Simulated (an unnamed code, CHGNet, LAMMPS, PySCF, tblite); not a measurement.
How well does each level of theory give the lattice parameter a of rock-salt LiF?

Reference value: 3.972 Å (measured, static lattice: zero-point anharmonic expansion removed, our sources range from 3.964 to 3.974; as tabulated in Mejia-Rodriguez and Trickey (2018), arXiv:1807.09216).

```tsv
level (code)	value (Å)
EIM (LAMMPS)	4.018
GFN2-xTB (tblite)	5.070
CHGNet 0.3.0	4.091
LDA (unnamed code)	?
PBE (unnamed code)	4.068
Hartree–Fock (unnamed code)	?
CCSD (PySCF)	4.020 ± 0.02
```

**Question.** Complete the blanks.

**Answer.** 
- LDA (unnamed code), value (Å): 3.909
- Hartree–Fock (unnamed code), value (Å): 3.994

Errors against the reference: EIM +1.16 %, GFN2-xTB +28 %, CHGNet 0.3.0 +3.00 %, LDA -1.59 %, PBE +2.42 %, Hartree–Fock +0.55 %, CCSD +1.21 %.

Closest of the ranked levels: Hartree–Fock (+0.55 %). Farthest off among them: GFN2-xTB (+28 %). Within 2 %: EIM, LDA, Hartree–Fock, CCSD.

A ± on a computed value is a rough bar: the spread of its extrapolation, a floor set from checks against published values, or a statistical error. GFN2-xTB: the cell moved over 20 % in volume from its start. GFN2-xTB: the method was fitted mainly to molecules. GFN2-xTB: the run uses a supercell at the zone centre in place of a k mesh. CCSD: lithium's 1s electrons, the only ones left on Li⁺, were not correlated, and the bar doesn't cover what that shifts, so its difference from the measured value isn't that of CCSD alone. Cutoffs and k meshes differ between the levels. The unnamed code's density-functional and Hartree–Fock values are scalar-relativistic unless marked +SOC, with PAW data made under PBE.

Empirical potentials (EIM) are fitted to chosen data: where that held the value shown, agreement is built in, and what lay outside the fit can be far off. Machine-learned potentials (CHGNet 0.3.0) are trained on DFT data: a solid inside that data is no test of them.

Differences are worked out from the printed values.
